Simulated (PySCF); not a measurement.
For rock-salt NaCl, Hartree–Fock in PySCF (GTH pseudopotentials with an all-electron correction, Gaussian basis) gives:

| Property | Value |
|---|---|
| lattice constant a | 5.757 Å |
| bulk modulus B0 | 23.0 GPa |
| cohesive energy | 2.60 eV/atom |

What does MP2 (PySCF, GTH pseudopotentials without that correction, Gaussian basis, Na 2s and 2p left out of the correlation) give for the same quantities?


- lattice constant a: 5.621 Å (falls by 2.4 %)
- bulk modulus: 25.9 GPa (increases by 13 %)
- cohesive energy: 3.45 eV/atom (grows by 0.85 eV/atom)

For comparison: lattice constant a 5.569 Å (measured, static lattice: zero-point anharmonic expansion removed; as tabulated in Mejia-Rodriguez and Trickey (2018), arXiv:1807.09216); bulk modulus 27.6 GPa (measured, 0 K value with the zero-point phonon effect removed; as tabulated in Mejia-Rodriguez and Trickey (2018), arXiv:1807.09216); cohesive energy 3.34 eV/atom (measured, static lattice: zero-point vibration energy added; as tabulated in Mejia-Rodriguez and Trickey (2018), arXiv:1807.09216).

Changes are worked out from the printed values.

Unless a cell is named, each level is at its own relaxed cell (Hartree–Fock 23.85, MP2 22.20 Å³/atom).
